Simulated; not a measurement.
**AlH (triplet): one geometry, many settings at distance Al1–H2 = 1.946 Å**

Aim: run AlH (triplet) at one geometry under a spread of methods and options, and see what each costs and gives.

Method: the settings change from run to run; program: unnamed code, Gaussian basis.

17 further runs of the same task are left out: 4 for a known fault of the program, 10 that didn't finish, 3 set aside as unsound or not needed.

## 1. The system

The geometry derives from a PBE0/def2-TZVP stationary point (not a proven minimum). One bond is set to the value named and the two fragments are kept rigid.

2 atoms, charge 0, spin multiplicity 3.

Atoms are counted from 1 here; the program's logs count them from 0.

Bond lengths: Al1–H2 1.946 Å.

As a file:

```
Al    0.0000    0.0000    0.0000
H     0.0000    0.0000    1.9460
```

## 2. CISD/6-31++G**

The input, in.yaml:

```yaml
crystal:
  periodic: [false, false, false]
  atoms:
    - {symbol: Al, position_ang: [0.000000, 0.000000, 0.000000]}
    - {symbol: H, position_ang: [0.000000, 0.000000, 1.946000]}
basis:
  gaussian: {orbitals: "6-31++G**"}
magnetization: {spin_polarized: false, initial_magnetization: 2}
hamiltonian: {pseudopotentials: {relativity: scalar}}
correlation: {active_space: {ras: {orbitals: [6, 2, 21], electrons: 14, max_holes: 2, max_particles: 2}, fixed_orbitals: true}}
```

Launch:

```console
$ dft run in.yaml --threads 1 --pin off --events-out ev --progress --plain --max-ram 2393MiB
```

The log of the run:

```text
Functional definition: HF
  name "HF"
  cite "Fock, Z. Phys. 61, 126 (1930) doi:10.1007/BF01340294"
  parent pbe
  exchange = exact_x
  correlation = 0
236 factors; integrals over basis functions are off by at most 1.6e-3 eV
mean field evaluation 1: about -6605.3854 eV, gradient 4.2e0 eV
mean field evaluation 2: about -6605.3867 eV, gradient 4.2e0 eV
mean field evaluation 4: about -6605.9442 eV, gradient 1.0e0 eV
mean field evaluation 8: about -6606.0711 eV, gradient 2.0e-1 eV
mean field evaluation 16: about -6604.9621 eV, gradient 5.3e0 eV
mean field -6606.07019499 eV, -242.7686019106 hartree, gradient 1.7e-6 eV, S^2 2.000000; 2 other end points of the search recorded, 0 dependent functions left out
reference -6606.07019499 eV, -242.7686019106 hartree; 8, 6 occupied and 21, 23 virtual orbitals, 236 factors
state -6607.74905467 eV, -242.8302988661 hartree
Total energy: -6607.74905467 eV, -242.8302988661 hartree
Relativity: scalar
```

Wall time 1.9 s (1 thread of Arm Neoverse V1, shared host).

From the report: 38,176 determinants.

## 3. MRCISD+Q(relaxed)(4,7)/6-31G

The input, in.yaml:

```yaml
crystal:
  periodic: [false, false, false]
  atoms:
    - {symbol: Al, position_ang: [0.000000, 0.000000, 0.000000]}
    - {symbol: H, position_ang: [0.000000, 0.000000, 1.946000]}
basis:
  gaussian: {orbitals: 6-31G}
magnetization: {spin_polarized: false, initial_magnetization: 2}
correlation: {method: fic_mrcisd_q_relaxed, electrons: valence, active_space: {window: {electrons: 4, orbitals: 7}}}
```

The command is unchanged.

The log of the run, shortened:

```text
Functional definition: HF
  name "HF"
  cite "Fock, Z. Phys. 61, 126 (1930) doi:10.1007/BF01340294"
  parent pbe
[...]
170 factors; integrals over basis functions are off by at most 1.3e-4 eV
[...]
mean field -6595.09158727 eV, -242.3651455187 hartree, gradient 4.9e-6 eV, S^2 2.000000; 2 other end points of the search recorded, 0 dependent functions left out
reference -6595.09158727 eV, -242.3651455187 hartree; 8, 6 occupied and 7, 9 virtual orbitals, 170 factors
state -6596.07522178 eV, -242.4012934202 hartree
contracted CI cycle   1: correlation 0.00000000 eV, 0.0000000000 hartree, residual 1.50e0 eV
contracted CI cycle   2: correlation -0.07702454 eV, -0.0028305996 hartree, residual 4.21e-1 eV
contracted CI cycle   3: correlation -0.08227583 eV, -0.0030235810 hartree, residual 1.51e-1 eV
contracted CI cycle   4: correlation -0.08307878 eV, -0.0030530890 hartree, residual 6.33e-2 eV
contracted CI cycle   5: correlation -0.08320897 eV, -0.0030578732 hartree, residual 2.36e-2 eV
contracted CI cycle   6: correlation -0.08322737 eV, -0.0030585494 hartree, residual 1.05e-2 eV
contracted CI cycle   7: correlation -0.08323146 eV, -0.0030586997 hartree, residual 4.42e-3 eV
contracted CI cycle   8: correlation -0.08323238 eV, -0.0030587337 hartree, residual 2.40e-3 eV
contracted CI cycle   9: correlation -0.08323254 eV, -0.0030587395 hartree, residual 1.20e-3 eV
contracted CI cycle  10: correlation -0.08323258 eV, -0.0030587411 hartree, residual 4.62e-4 eV
state -6596.07522178 eV, -242.4012934202 hartree; corrected -6596.15875203 eV, -242.4043631000 hartree
Total energy: -6596.15875203 eV, -242.4043631000 hartree
```

It took 0.84 s on 1 thread of Arm Neoverse V1, shared host.

From the report: 128 determinants; active occupations 1.92, 1.00, 1.00, 0.05, 0.02, 0.01, 0.00.

## 4. CCSD/x2c-TZVPPall

The input, in.yaml:

```yaml
crystal:
  periodic: [false, false, false]
  atoms:
    - {symbol: Al, position_ang: [0.000000, 0.000000, 0.000000]}
    - {symbol: H, position_ang: [0.000000, 0.000000, 1.946000]}
basis:
  gaussian: {orbitals: x2c-TZVPPall}
magnetization: {spin_polarized: true, initial_magnetization: 2}
hamiltonian: {xc: {name: PBE}}
correlation: {method: ccsd, electrons: valence}
output: {forces: true}
```

The command is unchanged.

The log of the run, shortened:

```text
Functional definition: PBE
  name "PBE"
  cite "Perdew, Burke & Ernzerhof, Phys. Rev. Lett. 77, 3865 (1996) doi:10.1103/PhysRevLett.77.3865"
  parent pbe
[...]
322 factors; integrals over basis functions are off by at most 6.7e-4 eV
[...]
mean field -6617.92281097 eV, -243.2041775141 hartree, gradient 4.6e-6 eV, S^2 2.007805; 4 other end points of the search recorded, 0 dependent functions left out
5 core orbitals not correlated: weight in the atoms' cores, before any rotation towards them, 1.000 or more for the frozen orbitals, at most 0.000 for the correlated occupied ones
reference -6607.40183601 eV, -242.8175388155 hartree; 3, 1 occupied and 48, 50 virtual orbitals, 322 factors
second order -1.31392383 eV of doubles, -0.13492180 eV of singles
cycle   1  -1.69048391 eV  change   -2.4e-1 eV  update   5.2e-2
[...]
cycle  13  -1.83111128 eV  change    2.2e-7 eV  update   6.0e-7
[...]
Total energy: -6609.23294728 eV, -242.8848309137 hartree
Relativity: scalar
Atom 0 at     0.000000     0.000000     0.000000 Å, force     0.000000    -0.000000     1.689424 eV/Å
Atom 1 at     0.000000     0.000000     1.946000 Å, force    -0.000000     0.000000    -1.689424 eV/Å
Dipole moment:     0.000000    -0.000000    -0.154398 e Å
```

Wall time 3.1 s (1 thread of Arm Neoverse V1, shared host).

From the report: ⟨S²⟩ of the determinant 2.008 (pure triplet: 2.00); correlation -1.8311 eV; T1 0.023; largest double amplitude 0.10. The orbitals are Kohn-Sham ones, so correlation energy and T1 don't compare with those on Hartree-Fock orbitals.

## 5. CASSCF(2,5)/aug-cc-pVDZ

The input, in.yaml:

```yaml
crystal:
  periodic: [false, false, false]
  atoms:
    - {symbol: Al, position_ang: [0.000000, 0.000000, 0.000000]}
    - {symbol: H, position_ang: [0.000000, 0.000000, 1.946000]}
basis:
  gaussian: {orbitals: aug-cc-pVDZ}
magnetization: {spin_polarized: false, initial_magnetization: 2}
correlation: {active_space: {window: {electrons: 2, orbitals: 5}}}
```

Launched as before.

The log of the run:

```text
Functional definition: HF
  name "HF"
  cite "Fock, Z. Phys. 61, 126 (1930) doi:10.1007/BF01340294"
  parent pbe
  exchange = exact_x
  correlation = 0
356 factors; integrals over basis functions are off by at most 5.2e-4 eV
mean field evaluation 1: about -6594.9460 eV, gradient 4.2e0 eV
mean field evaluation 2: about -6594.9462 eV, gradient 4.2e0 eV
mean field evaluation 4: about -6595.5828 eV, gradient 1.1e0 eV
mean field evaluation 8: about -6595.7410 eV, gradient 2.4e-1 eV
mean field evaluation 16: about -6595.1320 eV, gradient 5.7e0 eV
mean field evaluation 32: about -6595.7421 eV, gradient 1.2e-6 eV
mean field evaluation 64: about -6595.6324 eV, gradient 1.6e0 eV
mean field -6595.74214075 eV, -242.3890529181 hartree, gradient 7.6e-6 eV, S^2 2.000000; 5 other end points of the search recorded, 0 dependent functions left out
reference -6595.74214075 eV, -242.3890529181 hartree; 8, 6 occupied and 28, 30 virtual orbitals, 356 factors
state -6595.82401333 eV, -242.3920616800 hartree
Total energy: -6595.82401333 eV, -242.3920616800 hartree
```

Wall time 0.57 s (1 thread of Arm Neoverse V1, shared host).

From the report: 25 determinants; active occupations 1.00, 1.00, 0.00, 0.00, 0.00.

## 6. MP2 on UHF/6-31G*

The input, in.yaml:

```yaml
crystal:
  periodic: [false, false, false]
  atoms:
    - {symbol: Al, position_ang: [0.000000, 0.000000, 0.000000]}
    - {symbol: H, position_ang: [0.000000, 0.000000, 1.946000]}
basis:
  gaussian: {orbitals: "6-31G*"}
magnetization: {spin_polarized: true, initial_magnetization: 2}
correlation: {method: mp2, electrons: outside_noble_gas}
```

Launched as before.

The log of the run:

```text
Functional definition: HF
  name "HF"
  cite "Fock, Z. Phys. 61, 126 (1930) doi:10.1007/BF01340294"
  parent pbe
  exchange = exact_x
  correlation = 0
197 factors; integrals over basis functions are off by at most 7.3e-4 eV
mean field evaluation 1: about -6594.9119 eV, gradient 4.3e0 eV
mean field evaluation 2: about -6594.9130 eV, gradient 4.3e0 eV
mean field evaluation 4: about -6595.3776 eV, gradient 6.9e-1 eV
mean field evaluation 8: about -6595.4055 eV, gradient 2.4e-2 eV
mean field evaluation 16: about -6595.4069 eV, gradient 3.1e-3 eV
mean field -6595.40535045 eV, -242.3766761028 hartree, gradient 9.1e-7 eV, S^2 2.048788; 2 other end points of the search recorded, 0 dependent functions left out
5 core orbitals not correlated: weight in the atoms' cores, before any rotation towards them, 1.000 or more for the frozen orbitals, at most 0.000 for the correlated occupied ones
reference -6595.40535045 eV, -242.3766761028 hartree; 3, 1 occupied and 13, 15 virtual orbitals, 197 factors
second order -0.75666117 eV of doubles, -0.00000000 eV of singles
Total energy: -6596.16201162 eV, -242.4044828878 hartree
```

Run time: 0.12 s. Hardware: 1 thread of Arm Neoverse V1, shared host.

From the report: ⟨S²⟩ of the determinant 2.049 (pure triplet: 2.00).

## 7. CCSD(T)/6-31G*

The input, in.yaml:

```yaml
crystal:
  periodic: [false, false, false]
  atoms:
    - {symbol: Al, position_ang: [0.000000, 0.000000, 0.000000]}
    - {symbol: H, position_ang: [0.000000, 0.000000, 1.946000]}
basis:
  gaussian: {orbitals: "6-31G*"}
magnetization: {spin_polarized: false, initial_magnetization: 2}
hamiltonian: {xc: {name: B3LYP}}
correlation: {method: ccsd_t, electrons: all}
scf: {lower_state_search: off}
```

The command is unchanged.

The log of the run, shortened:

```text
Functional definition: B3LYP
  name "B3LYP"
  cite "Stephens, Devlin, Chabalowski & Frisch, J. Phys. Chem. 98, 11623 (1994) doi:10.1021/j100096a001"
  cite "Becke, Phys. Rev. A 38, 3098 (1988) doi:10.1103/PhysRevA.38.3098"
  cite "Lee, Yang & Parr, Phys. Rev. B 37, 785 (1988) doi:10.1103/PhysRevB.37.785"
  cite "Vosko, Wilk & Nusair, Can. J. Phys. 58, 1200 (1980) doi:10.1139/p80-159"
[...]
197 factors; integrals over basis functions are off by at most 7.3e-4 eV
[...]
mean field -6609.63098244 eV, -242.8994584357 hartree, gradient 5.7e-6 eV, S^2 2.000000; 0 other end points of the search recorded, 0 dependent functions left out
reference -6595.02704112 eV, -242.3627734913 hartree; 8, 6 occupied and 13, 15 virtual orbitals, 197 factors
second order -1.20669361 eV of doubles, -0.22781389 eV of singles
cycle   1  -1.66144678 eV  change   -2.3e-1 eV  update   5.4e-2
[...]
cycle  10  -1.80518641 eV  change   -1.7e-6 eV  update   6.4e-6
perturbative correction -0.03985820 eV, -0.0014647619 hartree
Total energy: -6596.87208573 eV, -242.4305776302 hartree
Checks for a lower state left out: stability, starts, cluster_reference, orbital_swaps, neighbouring_geometries, increment
```

Wall time 0.6 s (1 thread of Arm Neoverse V1, shared host).

From the report: correlation -1.8450 eV; T1 0.018; largest double amplitude 0.11. The orbitals are Kohn-Sham ones, so correlation energy and T1 don't compare with those on Hartree-Fock orbitals.

## 8. All runs side by side

```
                              level         correlated  functions  energy (eV)    time
    CISD/6-31++G** (relativity set)                all         29   -6607.7491   1.9 s
       MRCISD+Q(relaxed)(4,7)/6-31G            valence         15   -6596.1588  0.84 s
CCSD/x2c-TZVPPall (on PBE orbitals)            valence         56   -6609.2329   3.1 s
            CASSCF(2,5)/aug-cc-pVDZ                            36   -6595.8240  0.57 s
                  MP2 on UHF/6-31G*  outside noble gas         21   -6596.1620  0.12 s
 CCSD(T)/6-31G* (on B3LYP orbitals)                all         21   -6596.8721   0.6 s
```

## 9. Outcome

| quantity | value |
| --- | --- |
| runs | 6 |
| quickest | MP2 on UHF/6-31G*, 0.12 s |
| slowest | CCSD/x2c-TZVPPall (on PBE orbitals), 3.1 s |

In words: Total energies in different bases, with other cores or another treatment of relativity can't be set against each other. CCSD/x2c-TZVPPall (on PBE orbitals) took 26 times as long as MP2 on UHF/6-31G*; the jobs differ in more than the method.
